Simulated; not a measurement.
In DFT-PBE with PAW potentials, Mg$_{2}$Si in the fluorite or antifluorite type structure (Fm-3m) relaxes to a = 6.364 Å. Si has 8 nearest neighbours from 2.76 Å (cubic); Mg has 4 nearest neighbours from 2.76 Å (tetrahedral). Against the elements it lies at -0.16 eV/atom, with no fitted shifts.

The Kohn–Sham gap is 0.22 eV (indirect). The valence maximum lies at Γ and the conduction minimum at X (3 equivalent valleys). The screened hybrid HSE06 puts the gap at 0.58 eV. Electrons at the band edge weigh 0.19, 0.19, 0.58 mₑ (principal values).

The bulk modulus is 54.1 GPa. The relaxed-ion elastic constants in GPa are C11 = 116, C12 = 23.1, C44 = 44.8. The elastic constants imply a Debye temperature near 566 K. Perturbation theory gives ε∞ = 15.4. Letting the ions move raises it to ε0 = 23.4. Born charges are Si -3.72, Mg +1.86 e. The phonon dispersion is stable (no imaginary branch). Without the LO–TO term the highest mode at Γ lies at 33.8 meV. Bader charges are Si -2.97, Mg +1.48 e.

Measured, for comparison: gap (eV) 0.77 [indirect, Γ–X; temperature not stated; as given in Byungki Ryu, Sungjin Park, Eun-Ae Choi et al., Journal of the Korean Physical Society (2019), arXiv:1905.06140] against 0.22; HSE06 0.58; B₀ (GPa) 55.0 [temperature not stated; sources disagree; as given in M. Råsander, M. A. Moram, The Journal of Chemical Physics (2015), arXiv:1505.02379] against 54.1; C11 (GPa) 121 [temperature not stated; as given in M. Råsander, M. A. Moram, The Journal of Chemical Physics (2015), arXiv:1505.02379] against 116. The calculation is for a static lattice.

The PBE relaxation kept the symmetry of its start. The references are the lowest solids computed at this level, not always the standard phases.

Potentials: the later of the program's two PAW sets.
